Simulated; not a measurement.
## Tm, hcp: geometry optimisation

These are results of an electronic-structure code, DFT, LDA (PW92), plane waves (420 eV) with PAW, scalar-relativistic, not measurements. The PAW files were generated under PBE, with cores re-solved for the functional.

k-point mesh 10×10×6, Fermi-Dirac smearing 0.05 eV, starting moments 2.00 ×2 μB. Cell and atoms relax.

Starting structure:

```cif
data_structure
_symmetry_space_group_name_H-M 'P 1'
_symmetry_Int_Tables_number 1
_cell_length_a 3.5375
_cell_length_b 3.5375
_cell_length_c 5.5546
_cell_angle_alpha 90.000
_cell_angle_beta 90.000
_cell_angle_gamma 120.000
_cell_volume 60.20
loop_
_atom_site_label
_atom_site_type_symbol
_atom_site_fract_x
_atom_site_fract_y
_atom_site_fract_z
_atom_site_occupancy
Tm1 Tm 0.33333 0.66667 0.25000 1
Tm2 Tm 0.66667 0.33333 0.75000 1
```

Task: What cell does the relaxation end in?

Result: P6_3/mmc (spin ignored) with a = 3.421 Å, c = 5.623 Å (c/a = 1.643); 28.50 Å³ per atom against 30.10 at the start (-5.3 %).

Task: How much energy does the relaxation gain?

Result: 14.1 meV per atom.

Task: Which magnetic state does it end in?

Result: ferromagnetic, net 1.13 μB per atom; moments 1.18 ×2 μB.


The f occupation was not exhaustively searched.

Cost: the run behind this (2 atoms in its input) took 45 s on 4 threads (processor not recorded). The program was a development build.
